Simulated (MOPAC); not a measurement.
**PM7 run of C4H6 (1-methylcyclopropene)**

Wanted: a geometry optimisation of C4H6 (1-methylcyclopropene). 

The results are computed with MOPAC 23.2.5.

12 further runs of the same task are left out: 12 set aside as unsound or not needed.

**What was measured.**

NIST CCCBDB quotes, for the gas: dipole moment 0.84 D.

The results are compared with them further down.

**1. The system as given**

C4H6 has 10 atoms, charge 0, and is taken as a singlet. As SMILES, `CC1=CC1`. All atoms were displaced at random from a relaxed shape. The run starts from this shape.

Bond lengths: C1–C2 1.453 Å, C2–C3 1.300 Å, C2–C4 1.497 Å, C3–C4 1.511 Å, C1–H5 1.080 Å, C1–H6 1.102 Å, C1–H7 1.086 Å, C3–H8 1.082 Å, C4–H9 1.088 Å, C4–H10 1.091 Å. Some angles: C1–C2–C3 152.8°, C1–C2–C4 142.2°, C3–C2–C4 64.9°, C2–C3–C4 63.9°, C2–C4–C3 51.2°, C2–C1–H5 111.5°, C2–C1–H6 109.0°, C2–C1–H7 109.7°, C2–C3–H8 151.2°, C4–C3–H8 144.9°.

**2. A structure relaxation at PM7**

run.mop reads:

```
PM7 GNORM=0.05 PRECISE BONDS EF DISP CYCLES=300 AUX(PRECISION=9) THREADS=1
C4H6 optimise

C     -1.047971     0.775566    -0.700386
C     -0.082623    -0.120744    -0.086492
C      0.390580    -1.301182     0.183613
C      1.124725    -0.133355     0.799284
H     -1.794520     0.230881    -1.259485
H     -1.542246     1.365209     0.088479
H     -0.534256     1.478857    -1.348732
H      0.370672    -2.377456     0.076998
H      1.033635     0.029482     1.871673
H      2.102558     0.142581     0.402139
```

Launch:

```console
mopac run.mop
```

run.out:

```text
MOPAC v23.2.5
PM7 CALCULATION RESULTS
[...]
 *  GNORM      - EXIT WHEN GRADIENT NORM DROPS BELOW 0.050
[...]
           Empirical Formula: C4 H6  =    10 atoms
      MOLECULAR POINT GROUP   :   Cs
[...]
 CYCLE:     1 TIME:   0.000 TIME LEFT:  2.00D  GRAD.:   277.977 HEAT:  56.91036
[...]
 CYCLE:    25 TIME:   0.000 TIME LEFT:  2.00D  GRAD.:     0.047 HEAT:  53.15164
[...]
     SCF FIELD WAS ACHIEVED
[...]
     *    WARNING - An energy term is incorrect or missing!
     *    FINAL HEAT OF FORMATION     =     53.15165 KCAL/MOL
     *    SUM OF CONTRIBUTIONS TO HoF =     53.11246 KCAL/MOL
     *                     DIFFERENCE =      0.03919 KCAL/MOL
          TOTAL ENERGY            =       -570.06577 EV
          ELECTRONIC ENERGY       =      -1930.29000 EV
          CORE-CORE REPULSION     =       1360.22423 EV
          COSMO AREA              =        103.65 SQUARE ANGSTROMS
          COSMO VOLUME            =         86.29 CUBIC ANGSTROMS
          GRADIENT NORM           =          0.04699          =       0.01486 PER ATOM
          IONIZATION POTENTIAL    =          9.591512 EV
          HOMO LUMO ENERGIES (EV) =         -9.592  0.827
          NO. OF FILLED LEVELS    =         11
          MOLECULAR WEIGHT        =         54.0914         POINT GROUP:  Cs
[...]
                             CARTESIAN COORDINATES
   1    C       -1.042994390     0.782302583    -0.691482180
   2    C       -0.095040795    -0.117645714    -0.079758274
   3    C        0.398759707    -1.318208521     0.180268531
   4    C        1.125596996    -0.157469404     0.796588692
   5    H       -1.810260288     0.248103006    -1.276874150
   6    H       -1.571860702     1.390861108     0.064150645
   7    H       -0.544886210     1.493231407    -1.375295087
   8    H        0.408011214    -2.354334860     0.104416795
   9    H        1.055270137     0.042337146     1.861371652
  10    H        2.094009214     0.157427207     0.420169874
           Empirical Formula: C4 H6  =    10 atoms
[...]
              NET ATOMIC CHARGES AND DIPOLE CONTRIBUTIONS
  ATOM NO.   TYPE          CHARGE      No. of ELECS.   s-Pop       p-Pop
    1          C          -0.413064        4.4131     1.03647     3.37659
    2          C           0.005038        3.9950     1.05911     2.93586
    3          C          -0.216047        4.2160     1.08597     3.13007
    4          C          -0.358618        4.3586     1.04450     3.31412
    5          H           0.163766        0.8362     0.83623
    6          H           0.168180        0.8318     0.83182
    7          H           0.168267        0.8317     0.83173
    8          H           0.182986        0.8170     0.81701
    9          H           0.149741        0.8503     0.85026
   10          H           0.149752        0.8502     0.85025
 DIPOLE           X         Y         Z       TOTAL
 POINT-CHG.    -0.796     0.684    -0.521     1.172
 HYBRID         0.079     0.028     0.059     0.102
 SUM           -0.717     0.712    -0.462     1.111
[...]
 * JOB ENDED NORMALLY *
[...]
```

Wall time 0.1 s (1 thread of AMD EPYC 9R14 (Zen 4), shared host).

The path in brief:

```tsv
step	energy from the first frame kept (eV)	largest force (eV/Å)
0	0.0000	8.7467
1	-0.0981	2.2744
2	-0.1346	1.4302
3	-0.1479	1.7770
4	-0.1571	0.2281
5	-0.1584	0.6418
6	-0.1608	0.1474
7	-0.1616	0.3107
8	-0.1619	0.1416
9	-0.1622	0.2117
10	-0.1625	0.0455
11	-0.1627	0.0578
12	-0.1628	0.0651
13	-0.1629	0.0135
14	-0.1629	0.0118
15	-0.1629	0.0176
16	-0.1629	0.0158
17	-0.1630	0.0069
18	-0.1630	0.0053
19	-0.1630	0.0051
20	-0.1630	0.0047
21	-0.1630	0.0038
22	-0.1630	0.0028
23	-0.1630	0.0017
24	-0.1630	0.0012
```

After the run. Bond lengths: C1–C2 1.443 Å, C2–C3 1.324 Å, C2–C4 1.503 Å, C3–C4 1.502 Å, C1–H5 1.103 Å, C1–H6 1.105 Å, C1–H7 1.105 Å, C3–H8 1.039 Å, C4–H9 1.086 Å, C4–H10 1.086 Å. Some angles: C1–C2–C3 153.3°, C1–C2–C4 142.8°, C3–C2–C4 63.8°, C2–C3–C4 63.9°, C2–C4–C3 52.3°, C2–C1–H5 112.3°, C2–C1–H6 111.6°, C2–C1–H7 111.6°, C2–C3–H8 153.3°, C4–C3–H8 142.8°.

**3. Results**

At PM7:

```
               quantity          value
total energy at the end   -20.94953 Eh
          dipole moment         1.11 D
            HOMO energy       -9.59 eV
            LUMO energy        0.83 eV
          HOMO–LUMO gap       10.42 eV
      dispersion energy   -1.21 kJ/mol
      heat of formation  53.2 kcal/mol
```

**Reading.** At the final geometry: Bond lengths: C1–C2 1.443 Å, C2–C3 1.324 Å, C2–C4 1.503 Å, C3–C4 1.502 Å, C1–H5 1.103 Å, C1–H6 1.105 Å, C1–H7 1.105 Å, C3–H8 1.039 Å, C4–H9 1.086 Å, C4–H10 1.086 Å. Some angles: C1–C2–C3 153.3°, C1–C2–C4 142.8°, C3–C2–C4 63.8°, C2–C3–C4 63.9°, C2–C4–C3 52.3°, C2–C1–H5 112.3°, C2–C1–H6 111.6°, C2–C1–H7 111.6°, C2–C3–H8 153.3°, C4–C3–H8 142.8°. The optimisation took 24 steps and changed the energy by -0.163 eV. The measured dipole moment is 0.84 D (NIST CCCBDB); the computed value is 0.27 D (32 %) too high.
